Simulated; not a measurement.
**CH₆B₂: one molecule under many settings**

How do the results and run time of CH₆B₂ respond when the settings are drawn wide?

Computed with an electronic-structure code, Gaussian basis. Level: the settings change from run to run.

1 further run of the same task is left out (it didn't finish).

### 1 The relaxed structure

The geometry comes from an earlier relaxation with PBE0-D4 in a triple-zeta def2 set; it is a stationary point, not always the lowest conformer.

SMILES `BBC`, 9 atoms, charge 0, spin multiplicity 1.

Atoms are counted from 1 here; the program's logs count them from 0.

Bond lengths: B1–B2 1.639 Å, B1–H4 1.201 Å, B1–H5 1.201 Å, B2–C3 1.564 Å, B2–H6 1.210 Å, C3–H7 1.090 Å, C3–H8 1.100 Å, C3–H9 1.095 Å. Angles: B2–B1–H4 122.4°, B2–B1–H5 122.0°, H4–B1–H5 115.6°, B1–B2–C3 128.0°, B1–B2–H6 115.8°, C3–B2–H6 116.2°, B2–C3–H7 116.3°, B2–C3–H8 106.4°, B2–C3–H9 111.4°, H7–C3–H8 107.8°, H7–C3–H9 109.3°, H8–C3–H9 104.8°.

### 2 SPW92/6-31G*

This run has atoms shaken by 0.03 Å, a point charge of 2.00 e beside it.

Input file in.yaml:

```yaml
crystal:
  periodic: [false, false, false]
  atoms:
    - {symbol: B, position_ang: [-0.657563, 0.807894, -1.196375]}
    - {symbol: B, position_ang: [0.352325, 0.460305, 0.055605]}
    - {symbol: C, position_ang: [0.287002, -0.856109, 0.925487]}
    - {symbol: H, position_ang: [-0.400937, 0.518521, -2.350302]}
    - {symbol: H, position_ang: [-1.757108, 1.278487, -1.090384]}
    - {symbol: H, position_ang: [1.074621, 1.307691, 0.385649]}
    - {symbol: H, position_ang: [-0.466574, -1.589787, 0.676372]}
    - {symbol: H, position_ang: [1.284929, -1.359999, 0.627371]}
    - {symbol: H, position_ang: [0.372458, -0.693771, 1.982714]}
basis:
  gaussian: {orbitals: "6-31G*", point_charges: [{charge: 2.00, position_ang: [5.833, 0.249, -0.375]}]}
hamiltonian: {xc: {name: SPW92}}
output: {forces: true}
```

The run is started by

```sh
$ dft run in.yaml --threads 2 --pin off --events-out ev --progress --plain --max-ram 4352MiB
```

Output (excerpt; [...] marks lines left out):

```text
Functional definition: SPW92
  name "SPW92"
  cite "Dirac, Proc. Camb. Phil. Soc. 26, 376 (1930) doi:10.1017/S0305004100016108"
  cite "Slater, Phys. Rev. 81, 385 (1951) doi:10.1103/PhysRev.81.385"
  cite "Perdew & Wang, Phys. Rev. B 45, 13244 (1992) doi:10.1103/PhysRevB.45.13244"
[...]
721 factors; their error is unknown
[...]
mean field -2458.50217146 eV, -90.3482883684 hartree, gradient 3.6e-5 eV, S^2 0.000000; 0 other end points of the search recorded, 0 dependent functions left out
[...]
reference -2458.50219565 eV, -90.3482892574 hartree; 11, 11 occupied and 46, 46 virtual orbitals, 721 factors
Total energy: -2458.50219565 eV, -90.3482892574 hartree
Atom 0 at    -0.657563     0.807894    -1.196375 Å, force     0.483639    -0.676013    -0.069670 eV/Å
Atom 1 at     0.352325     0.460305     0.055605 Å, force    -2.091563    -0.861336    -0.140826 eV/Å
Atom 2 at     0.287002    -0.856109     0.925487 Å, force     1.873554     0.127782    -1.856980 eV/Å
Atom 3 at    -0.400937     0.518521    -2.350302 Å, force     0.065928     0.068275    -0.025612 eV/Å
Atom 4 at    -1.757108     1.278487    -1.090384 Å, force    -0.132474     0.238463     0.199922 eV/Å
Atom 5 at     1.074621     1.307691     0.385649 Å, force     1.316322     0.940911     0.463251 eV/Å
Atom 6 at    -0.466574    -1.589787     0.676372 Å, force    -0.648262    -0.333747    -0.047208 eV/Å
Atom 7 at     1.284929    -1.359999     0.627371 Å, force    -0.769293     0.286226     0.372698 eV/Å
Atom 8 at     0.372458    -0.693771     1.982714 Å, force    -0.026794     0.183082     1.094117 eV/Å
Dipole moment:    -0.224977    -0.122514     0.059836 e Å
```

Wall time 0.5 s (2 threads of Arm Neoverse V1, shared host).

Largest force 2.641 eV/Å, dipole 1.26 D.

### 3 HSE06/x2c-TZVPPall

Options: unrestricted orbitals, density fitting with def2-universal-jkfit, finite nuclei, a point charge of 0.50 e beside it, D3(BJ) with three-body dispersion.

Input file in.yaml:

```yaml
crystal:
  periodic: [false, false, false]
  atoms:
    - {symbol: B, position_ang: [-0.695419, 0.798293, -1.212897]}
    - {symbol: B, position_ang: [0.278713, 0.446774, 0.056964]}
    - {symbol: C, position_ang: [0.337693, -0.877237, 0.887044]}
    - {symbol: H, position_ang: [-0.386409, 0.555314, -2.347830]}
    - {symbol: H, position_ang: [-1.750654, 1.354414, -1.070662]}
    - {symbol: H, position_ang: [1.067767, 1.308240, 0.370619]}
    - {symbol: H, position_ang: [-0.453161, -1.603455, 0.696532]}
    - {symbol: H, position_ang: [1.297789, -1.354571, 0.641908]}
    - {symbol: H, position_ang: [0.392283, -0.674073, 1.961221]}
basis:
  gaussian: {orbitals: x2c-TZVPPall, fitting: {mean_field: def2-universal-jkfit}, nuclear_model: gaussian, point_charges: [{charge: 0.50, position_ang: [5.387, 0.091, 0.090]}]}
magnetization: {spin_polarized: true, initial_magnetization: 0}
hamiltonian: {xc: {name: HSE06}, dispersion: d3bjatm}
```

Same command.

Output (excerpt; [...] marks lines left out):

```text
Functional definition: HSE06
  name "HSE06"
  cite "Heyd, Scuseria & Ernzerhof, J. Chem. Phys. 118, 8207 (2003) doi:10.1063/1.1564060"
  cite "Krukau, Vydrov, Izmaylov & Scuseria, J. Chem. Phys. 125, 224106 (2006) doi:10.1063/1.2404663"
  cite "Heyd & Scuseria, J. Chem. Phys. 120, 7274 (2004) doi:10.1063/1.1668634"
  cite "Ernzerhof & Perdew, J. Chem. Phys. 109, 3313 (1998) doi:10.1063/1.476928"
  cite "Perdew, Burke & Ernzerhof, Phys. Rev. Lett. 77, 3865 (1996) doi:10.1103/PhysRevLett.77.3865"
  parent pbe
[...]
  # The whole range is PBE's own exchange, as in plane waves. The composition of these papers is wPBEh.
[...]
333 factors; integrals over basis functions are off by at most 1.0e0 eV
333 factors; integrals over basis functions are off by at most 1.8e-7 eV
[...]
mean field -2483.92799330 eV, -91.2826700871 hartree, gradient 6.7e-5 eV, S^2 0.000000; 0 other end points of the search recorded, 0 dependent functions left out
reference -2483.92803696 eV, -91.2826716915 hartree; 11, 11 occupied and 166, 166 virtual orbitals, 333 factors
Total energy: -2484.00241292 eV, -91.2854049575 hartree
Relativity: scalar
```

It took 2.8 s on 2 threads of Arm Neoverse V1, shared host.

⟨S²⟩ 0.000.

### 4 r2SCAN50/def2-SVPD

Set apart from the defaults: atoms shaken by 0.08 Å.

Input file in.yaml:

```yaml
crystal:
  periodic: [false, false, false]
  atoms:
    - {symbol: B, position_ang: [-0.586022, 0.699016, -1.325927]}
    - {symbol: B, position_ang: [0.308586, 0.459412, -0.043776]}
    - {symbol: C, position_ang: [0.392649, -0.814904, 0.928774]}
    - {symbol: H, position_ang: [-0.460668, 0.525443, -2.423228]}
    - {symbol: H, position_ang: [-1.806559, 1.319673, -1.020530]}
    - {symbol: H, position_ang: [1.035341, 1.252497, 0.400298]}
    - {symbol: H, position_ang: [-0.483935, -1.537384, 0.773708]}
    - {symbol: H, position_ang: [1.298795, -1.350247, 0.666025]}
    - {symbol: H, position_ang: [0.372874, -0.707994, 1.952199]}
basis:
  gaussian: {orbitals: def2-SVPD}
hamiltonian: {xc: {name: r2SCAN50}}
output: {forces: true}
```

The command is unchanged.

Output (excerpt; [...] marks lines left out):

```text
Functional definition: r2SCAN50
  name "r2SCAN50"
  cite "Bursch, Neugebauer, Ehlert & Grimme, J. Chem. Phys. 156, 134105 (2022) doi:10.1063/5.0086040"
  cite "Furness, Kaplan, Ning, Perdew & Sun, J. Phys. Chem. Lett. 11, 8208 (2020) doi:10.1021/acs.jpclett.0c02405"
  cite "Furness, Kaplan, Ning, Perdew & Sun, J. Phys. Chem. Lett. 11, 9248 (2020) doi:10.1021/acs.jpclett.0c03077"
  parent r2scan
[...]
1075 factors; integrals over basis functions are off by at most 1.1e-3 eV
[...]
mean field -2481.43453374 eV, -91.1910371381 hartree, gradient 8.6e-5 eV, S^2 0.000000; 0 other end points of the search recorded, 0 dependent functions left out
[...]
reference -2481.43454071 eV, -91.1910373944 hartree; 11, 11 occupied and 97, 97 virtual orbitals, 1075 factors
Total energy: -2481.43454071 eV, -91.1910373944 hartree
Atom 0 at    -0.586022     0.699016    -1.325927 Å, force    -3.672262     1.959856     1.597030 eV/Å
Atom 1 at     0.308586     0.459412    -0.043776 Å, force     0.795115    -1.616861     2.333707 eV/Å
Atom 2 at     0.392649    -0.814904     0.928774 Å, force    -2.668930    -1.456414    -3.302799 eV/Å
Atom 3 at    -0.460668     0.525443    -2.423228 Å, force     0.394792    -0.450931    -2.249699 eV/Å
Atom 4 at    -1.806559     1.319673    -1.020530 Å, force     2.490027    -1.272183    -0.504687 eV/Å
Atom 5 at     1.035341     1.252497     0.400298 Å, force     0.573980     1.246086    -0.117494 eV/Å
Atom 6 at    -0.483935    -1.537384     0.773708 Å, force     1.351319     0.730405    -0.132346 eV/Å
Atom 7 at     1.298795    -1.350247     0.666025 Å, force     0.328084    -0.181123    -0.125513 eV/Å
Atom 8 at     0.372874    -0.707994     1.952199 Å, force     0.407875     1.041166     2.501802 eV/Å
Dipole moment:     0.074091    -0.105083     0.020833 e Å
```

Wall time 2.7 s (2 threads of Arm Neoverse V1, shared host).

Largest force 4.489 eV/Å, dipole 0.63 D.

### 5 MP2/def2-SVPD

Set apart from the defaults: correlated electrons set to outside_noble_gas.

Input file in.yaml:

```yaml
crystal:
  periodic: [false, false, false]
  atoms:
    - {symbol: B, position_ang: [-0.695419, 0.798293, -1.212897]}
    - {symbol: B, position_ang: [0.278713, 0.446774, 0.056964]}
    - {symbol: C, position_ang: [0.337693, -0.877237, 0.887044]}
    - {symbol: H, position_ang: [-0.386409, 0.555314, -2.347830]}
    - {symbol: H, position_ang: [-1.750654, 1.354414, -1.070662]}
    - {symbol: H, position_ang: [1.067767, 1.308240, 0.370619]}
    - {symbol: H, position_ang: [-0.453161, -1.603455, 0.696532]}
    - {symbol: H, position_ang: [1.297789, -1.354571, 0.641908]}
    - {symbol: H, position_ang: [0.392283, -0.674073, 1.961221]}
basis:
  gaussian: {orbitals: def2-SVPD}
hamiltonian: {xc: {name: HF}}
correlation: {method: mp2, electrons: outside_noble_gas}
```

Same command.

Output:

```text
Functional definition: HF
  name "HF"
  cite "Fock, Z. Phys. 61, 126 (1930) doi:10.1007/BF01340294"
  parent pbe
  exchange = exact_x
  correlation = 0
1074 factors; integrals over basis functions are off by at most 1.1e-3 eV
mean field evaluation 1: about -2464.0330 eV, gradient 2.3e1 eV
mean field evaluation 2: about -2464.0335 eV, gradient 2.3e1 eV
mean field evaluation 4: about -2465.8450 eV, gradient 2.5e0 eV
mean field evaluation 8: about -2465.8724 eV, gradient 6.6e-4 eV
mean field -2465.87240095 eV, -90.6191393064 hartree, gradient 2.1e-6 eV, S^2 0.000000; 0 other end points of the search recorded, 0 dependent functions left out
3 core orbitals not correlated: weight in the atoms' cores, before any rotation towards them, 1.000 or more for the frozen orbitals, at most 0.000 for the correlated occupied ones
reference -2465.87240095 eV, -90.6191393064 hartree; 8, 8 occupied and 97, 97 virtual orbitals, 1074 factors
second order -8.77390893 eV of doubles, -0.00000000 eV of singles
Total energy: -2474.64630988 eV, -90.9415745124 hartree
```

Wall time 0.7 s (2 threads of Arm Neoverse V1, shared host).

### 6 wB97X-V/cc-pVTZ-DK

Set apart from the defaults: charge +1, multiplicity 2, a point charge of 2.00 e beside it, the search for lower states set to full.

Changes to in.yaml since step 5:

```diff
@@ -13,4 +13,7 @@
 basis:
-  gaussian: {orbitals: def2-SVPD}
-hamiltonian: {xc: {name: HF}}
-correlation: {method: mp2, electrons: outside_noble_gas}
+  gaussian: {orbitals: cc-pVTZ-DK, point_charges: [{charge: 2.00, position_ang: [4.606, -0.615, 0.694]}]}
+total_charge: 1
+magnetization: {spin_polarized: true, initial_magnetization: 1}
+hamiltonian: {xc: {name: wB97X-V}}
+scf: {lower_state_search: full}
+output: {forces: true}
```

Launched as before.

Output (excerpt; [...] marks lines left out):

```text
Functional definition: wB97X-V
  name "wB97X-V"
  cite "Mardirossian & Head-Gordon, Phys. Chem. Chem. Phys. 16, 9904 (2014) doi:10.1039/C3CP54374A"
  cite "Becke, J. Chem. Phys. 107, 8554 (1997) doi:10.1063/1.475007"
  cite "Vydrov & Van Voorhis, J. Chem. Phys. 133, 244103 (2010) doi:10.1063/1.3521275"
[...]
      + integral(e_c_pw_opposite_spin*poly(b97_u_opposite, cos0, cos1)) + vv10(b, c)
951 factors; their error is unknown
243 factors; integrals over basis functions are off by at most 1.6e-5 eV
[...]
mean field -2470.90534052 eV, -90.8040964245 hartree, gradient 6.0e-5 eV, S^2 0.753609; 6 other end points of the search recorded, 0 dependent functions left out
[...]
reference -2470.90533866 eV, -90.8040963558 hartree; 11, 10 occupied and 163, 164 virtual orbitals, 951 factors
Total energy: -2470.90533866 eV, -90.8040963558 hartree
Relativity: scalar
Atom 0 at    -0.695419     0.798293    -1.212897 Å, force    -2.320195     1.106456    -3.365467 eV/Å
Atom 1 at     0.278713     0.446774     0.056964 Å, force     1.886417    -1.352154     3.763612 eV/Å
Atom 2 at     0.337693    -0.877237     0.887044 Å, force    -0.579675     0.199977    -1.118347 eV/Å
Atom 3 at    -0.386409     0.555314    -2.347830 Å, force     1.021246    -0.541374     0.318151 eV/Å
Atom 4 at    -1.750654     1.354414    -1.070662 Å, force    -0.004965     0.058669     1.315186 eV/Å
Atom 5 at     1.067767     1.308240     0.370619 Å, force    -0.446447     0.740756    -1.001453 eV/Å
Atom 6 at    -0.453161    -1.603455     0.696532 Å, force     0.020091    -0.322229     0.170124 eV/Å
Atom 7 at     1.297789    -1.354571     0.641908 Å, force     0.005009    -0.188248    -0.377868 eV/Å
Atom 8 at     0.392283    -0.674073     1.961221 Å, force    -0.406764     0.448666     0.159347 eV/Å
Dipole moment:    -0.594399     0.378201    -0.428842 e Å
```

It took 29 s on 2 threads of Arm Neoverse V1, shared host; peak memory 0.52 GiB.

Largest force 4.422 eV/Å, ⟨S²⟩ 0.754.

[end of part 1 of 2]
